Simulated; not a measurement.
A run. Input:

Input:
```yaml
crystal:
  lattice:
    - [1.6488750924, -5.3438214405, 0.0]
    - [1.6488750924, 5.3438214405, 0.0]
    - [0.0, 0.0, 4.4727895714]
  atoms:
    - { symbol: P, position: [0.4012196649, 0.5987803351, 0.5856475805] }
    - { symbol: P, position: [0.5987803351, 0.4012196649, 0.4143524195] }
    - { symbol: P, position: [0.9012196649, 0.0987803351, 0.9143524195] }
    - { symbol: P, position: [0.0987803351, 0.9012196649, 0.0856475805] }
kpoints:
  mp_grid: { grid: [13, 13, 9] }
  band_path:
    path:
      - [[0.0, 0.0, 0.0], [-0.5, 0.5, 0.0], [-0.2738019012, 0.7261980988, 0.0]]  # Γ-Y-C_0
      - [[0.2738019012, 0.2738019012, 0.0], [0.0, 0.0, 0.0], [0.0, 0.0, 0.5], [0.2738019012, 0.2738019012, 0.5]]  # Σ_0-Γ-Z-A_0
      - [[-0.2738019012, 0.7261980988, 0.5], [-0.5, 0.5, 0.5], [-0.5, 0.5, 0.0]]  # E_0-T-Y
      - [[0.0, 0.0, 0.0], [0.0, 0.5, 0.0], [0.0, 0.5, 0.5], [0.0, 0.0, 0.5], [-0.5, 0.5, 0.5]]  # Γ-S-R-Z-T
    npoints: 10
hamiltonian:
  xc: r2scan
  dispersion: d4
  pseudopotentials: { kind: paw }
scf:
  n_extra_bands: 8
  convergence: { dr2_threshold: 0.0000000001 }
  occupations: { method: gaussian, width: 0.05 }
checkpoint: { write: metal.run }
output:
  forces: true
  stress: true
  eigenvalues: true
  cutoff_correction: 700 eV
  dos:
    e_range: [-15.0, 12.0]
    de: 0.05
    nscf_kmesh: { grid: [20, 20, 14] }
    projected: { site_lists: { cell: [P] } }
```

Output (shortened):

```
Pseudopotential: P, paw, valence charge 5
Functional definition: r2SCAN
Crystal: 4 atoms, lattice volume = 78.822 Å³
Basis set: ecut = 500 eV, 1981 PW (Γ), exchange–correlation on 180×180×144 points (64 copies of the dense FFT grid, shifted against one another)
Bands: 18, of which v1, the nominal top of the filled ones, is band 10 counted from 1 (9 counted from 0)
Symmetry: 8 space group operations
Space group: Cmce (ITA 64), of the structure as read, at distance tolerance 4.3e-5 Å
k-points: 245 of 1521
SCF iter   1: F=—  HF=-3037.178380 eV  |F-HF|=—  |Δ(HF+E_count)|=         —  Δρ=4.60e-3  dr2=1.93e-2  dr2_τ=3.31e-2  ethr=1.77e-3  ⟨swp⟩=7.3  Hψ=30322  notcnv=0  defer=8
preconditioner: auto → none
SCF iter   2: F=—  HF=-3037.210941 eV  |F-HF|=—  |Δ(HF+E_count)|=   3.26e-2  Δρ=2.36e-3  dr2=4.00e-3  dr2_τ=1.35e-4  ethr=9.67e-5  ⟨swp⟩=3.0  Hψ=10637  notcnv=0  defer=629
SCF iter   3: F=—  HF=-3037.210665 eV  |F-HF|=—  |Δ(HF+E_count)|=   2.76e-4  Δρ=1.19e-3  dr2=7.70e-4  dr2_τ=2.31e-5  ethr=2.00e-5  ⟨swp⟩=2.0  Hψ=5289  notcnv=0  defer=629
SCF iter   4: F=—  HF=-3037.210714 eV  |F-HF|=—  |Δ(HF+E_count)|=   4.93e-5  Δρ=3.30e-4  dr2=5.08e-5  dr2_τ=2.34e-6  ethr=3.85e-6  ⟨swp⟩=2.3  Hψ=5449  notcnv=0  defer=629
SCF iter   5: F=—  HF=-3037.210733 eV  |F-HF|=—  |Δ(HF+E_count)|=   1.87e-5  Δρ=6.02e-5  dr2=2.18e-6  dr2_τ=6.84e-8  ethr=2.54e-7  ⟨swp⟩=2.6  Hψ=6229  notcnv=0  defer=629
SCF iter   6: F=—  HF=-3037.210739 eV  |F-HF|=—  |Δ(HF+E_count)|=   6.55e-6  Δρ=9.73e-6  dr2=7.15e-8  dr2_τ=1.69e-9  ethr=1.09e-8  ⟨swp⟩=2.8  Hψ=7136  notcnv=0  defer=629
SCF iter   7: F=—  HF=-3037.210740 eV  |F-HF|=—  |Δ(HF+E_count)|=   4.45e-8  Δρ=1.39e-6  dr2=8.10e-10  dr2_τ=4.13e-11  ethr=3.58e-10  ⟨swp⟩=2.4  Hψ=6254  notcnv=0  defer=629
SCF iter   8: F=-3037.210740 eV  HF=-3037.210740 eV  |F-HF|=2.73e-12  |Δ(HF+E_count)|=   1.28e-9  Δρ=1.97e-7  dr2=2.77e-11  dr2_τ=1.00e-12  ethr=1.00e-12  ⟨swp⟩=11.9  Hψ=26581  notcnv=0
SCF 1 converged in 8 iterations: F = -3037.210740 eV  dr2 = 2.77e-11
NSCF: frozen V_eff on 114 k-points
NSCF: frozen V_eff on 888 k-points
SCF converged after 8 iterations
Free energy (F): -3037.210740 eV
Harris-Foulkes:  -3037.210740 eV  (|F-HF|=2.73e-12)
Internal energy: -3037.210711 eV  (E = F + TS)
E sigma→0 (E₀):  -3037.210726 eV
Entropy (-TS):   -0.000028 eV (-0.007 meV/atom)
Estimated correction to a cutoff of 700 eV: -0.002167 eV
Fermi energy:    7.379462 eV
--- Per-component energies (eV) ---
  E_band       = 0.891492
  E_kinetic    = 280.248527
  E_local      = -305.654772  (includes V_loc(G=0)·N_el)
  E_nonlocal   = 133.306501
  E_hartree    = 86.193947
  E_xc         = -233.043614
  E_vxc        = -260.047983  (∫ρ·V_xc dr)
  E_paw        = -2303.075016  (= ΣΔE_a)
  E_vpaw       = -31.373247  (= ΣTr[D̂ρ^β])
  E_aug_tail   = 0.000002  (compensation charges beyond the density's cutoff)
  E_vtau       = 12.024549  (kinetic-family band-sum trace: ∫τ·v_τ [+ j·A + Jᵃ·Aᵃ] dr)
  E_ewald      = -694.258056
  E_disp       = -0.564861  (pairwise vdW)
  E_core_change = -0.363369  (= ΣΔE_core)
  E_smearing   = -0.000028  (= −TS)
  E_closure    = 0.000000  (closes the sum)
  Σ components = -3037.210740   (vs F -3037.210740, Δ=0.00e0)
  [band-id]    e_kinetic+e_local+e_nonlocal+2·e_hartree+e_vxc+e_vpaw+e_augmentation_tail+e_vtau = 0.891471   (vs E_band 0.891492, Δ=-2.18e-5)
--- Forces (eV/Å), atoms counted from 1 ---
  atom   1  P      0.00000000     0.00768444     0.00368454
  atom   2  P      0.00000000    -0.00768444    -0.00368454
  atom   3  P      0.00000000     0.00768444    -0.00368454
  atom   4  P      0.00000000    -0.00768444     0.00368454
  max |Σ_I F_I| component: 6.94e-18 eV/Å
--- Stress (GPa, compression-positive) ---
       -0.088484       0.000000       0.000000
        0.000000       0.075367       0.000000
        0.000000       0.000000      -0.039618
  P = ⅓ Tr σ = -0.0176 GPa (-0.176 kbar)
--- Band table (eV; the first three rows and the last of 245) ---
  k-point 0: bands = ["-9.4479", "-6.4395", "-2.9589", "-0.0061", "2.0932", "2.2507", "2.8976", "4.2473", "4.4596", "5.8360", "7.9080", "8.4820", "9.3233", "10.2910", "12.8959", "13.9397", "14.6841", "15.0243"]
  k-point 1: bands = ["-9.3784", "-6.5508", "-2.9706", "-0.0775", "1.9112", "2.3793", "2.9486", "4.4295", "4.7586", "5.3433", "8.3035", "8.6954", "9.2313", "10.1816", "12.4812", "13.4330", "14.9931", "15.2442"]
  k-point 2: bands = ["-9.1728", "-6.8724", "-2.9227", "-0.4095", "1.5858", "3.0966", "3.1219", "4.3311", "4.4607", "5.6461", "8.6289", "8.9639", "9.5766", "9.9764", "11.7107", "12.9630", "14.6766", "15.4095"]
  k-point 244: bands = ["-8.2922", "-7.8412", "-2.8955", "-2.3667", "3.5464", "3.8929", "4.0172", "4.4653", "4.9875", "5.7609", "8.7154", "8.8849", "9.8996", "10.2318", "10.2903", "10.7438", "13.4310", "13.5289"]
```

Cost: very roughly 2.1 core-minutes on shared cores.

Symmetry was held in the r²SCAN+D4 relaxation. The measured gap of black phosphorus is 0.35 eV (temperature not stated; as given in arXiv:1807.05623), which this level underestimates: its gap is 0.11 eV on the k-mesh and nearly closes at Y, a point the mesh does not contain.

Potentials: the later of the program's two PAW sets.

The program is a plane-wave DFT code.
